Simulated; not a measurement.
**Computed properties of TiPbO3**

TiPbO₃:
```cif
data_O3PbTi
_chemical_formula_sum 'Ti1 Pb1 O3'
_space_group_name_H-M_alt 'P 1'
_space_group_IT_number 1
_cell_length_a 3.93556
_cell_length_b 3.93556
_cell_length_c 3.93556
_cell_angle_alpha 90.000
_cell_angle_beta 90.000
_cell_angle_gamma 90.000
loop_
_space_group_symop_operation_xyz
  'x, y, z'
loop_
_atom_site_label
_atom_site_type_symbol
_atom_site_fract_x
_atom_site_fract_y
_atom_site_fract_z
_atom_site_occupancy
Ti1 Ti 0.50000 0.50000 0.50000 1
Pb1 Pb 0.00000 0.00000 0.00000 1
O1 O 0.50000 0.00000 0.50000 1
O2 O 0.00000 0.50000 0.50000 1
O3 O 0.50000 0.50000 0.00000 1
```

Space group Pm-3m (No. 221), cubic perovskite; conventional cell a = 3.936 Å, b = 3.936 Å, c = 3.936 Å, α = 90.00°, β = 90.00°, γ = 90.00°.

Method: DFT-r²SCAN with PAW potentials. The cell and atoms are relaxed at this level. Other levels are named where they apply.

Cell and energy:

```
Item                                                          Result
-----------------------------------------------------  -------------
Volume per atom                                             12.19 Å³
Density                                                   8.26 g/cm³
Formation energy from the elements (no fitted shifts)  -2.48 eV/atom
```

Electronic structure:

```
Property                                                                                                                      Result
-------------------------------------------------------------------------  ---------------------------------------------------------
Band gap                                                                                       1.93 eV (smallest direct gap 1.93 eV)
Valence-band maximum                                                                                                            at X
Conduction-band minimum                                                                                                         at Γ
Electron effective mass, band 1 of 3 at the edge                                              1.0 along [110], 0.78 along [111] (mₑ)
Electron effective mass, band 2 of 3 at the edge                           0.48 along [100], 0.88 along [110], 0.69 along [111] (mₑ)
Electron effective mass, band 3 of 3 at the edge                           0.48 along [100], 0.48 along [110], 0.69 along [111] (mₑ)
Electron effective mass with spin–orbit coupling, band 1 of 2 at the edge   1.5 along [100], 0.95 along [110], 0.75 along [111] (mₑ)
Electron effective mass with spin–orbit coupling, band 2 of 2 at the edge  0.48 along [100], 0.57 along [110], 0.69 along [111] (mₑ)
Hole effective mass                                                                           0.25, 0.76, 0.76 mₑ (principal values)
Hole effective mass with spin–orbit coupling                                                  0.23, 0.75, 0.75 mₑ (principal values)
HSE06 gap on the r²SCAN cell                                                                                                 2.73 eV
Gap with spin–orbit coupling                                                                                                 1.89 eV
```

Mechanics:

```
Property                                                                       Value
--------------------------------------------  --------------------------------------
Bulk modulus (Birch–Murnaghan fit)                                         1930 kbar
Pressure derivative B′                                                           4.4
Elastic constants (relaxed ions, GPa)                C11 = 320, C12 = 129, C44 = 108
Mechanical stability                          stable (all eigenvalues of C positive)
Hill bulk and shear moduli                                           193 and 103 GPa
Young's modulus                                                              262 GPa
Poisson's ratio                                                                 0.27
Debye temperature from the elastic constants                                   509 K
```

Dielectric response:

```
Item                                                             Result
----------------------------------------  -----------------------------
Electronic dielectric constant ε∞ (DFPT)                           7.58
Born charges (a third of the trace)       Ti +7.09, Pb +3.87, O -3.65 e
```

Phonons:

```
Item                                                                          Result
--------------------------------------------------  --------------------------------
Highest zone-centre frequency (without LO–TO term)                          485 cm⁻¹
Zone-centre stability                               unstable, softest mode 172i cm⁻¹
Dynamical stability on the path                          unstable, down to 173i cm⁻¹
```

Charges:

```
Item                                   Value
-------------  -----------------------------
Bader charges  Ti +2.34, Pb +1.45, O -1.27 e
```

Measured values beside these (the calculation is for a static lattice, so differences also hold thermal and zero-point effects unless the basis says static lattice):

| quantity | measured | r²SCAN | basis and source |
|---|---|---|---|
| a (Å) | 3.930 | 3.936 | 0 K or low temperature; 0 K; cubic phase extrapolated to 0 K; as given in D. I. Bilc, R. Orlando, R. Shaltaf et al., Physical Review B (2008), arXiv:0805.0753 |

This is a known high-temperature phase of the composition, computed here at zero pressure and temperature. Symmetry was held in the r²SCAN relaxation. No spin polarisation was allowed. The references are the lowest solids computed at this level, not always the standard phases (solids in place of the gases). Scalar-relativistic: spin–orbit coupling is off unless named, which matters more the heavier the elements.

Potentials: the earlier of the program's two PAW sets. The files were generated under PBE; for other functionals the program regenerates the frozen cores, and for LDA and PBEsol the local potential too.
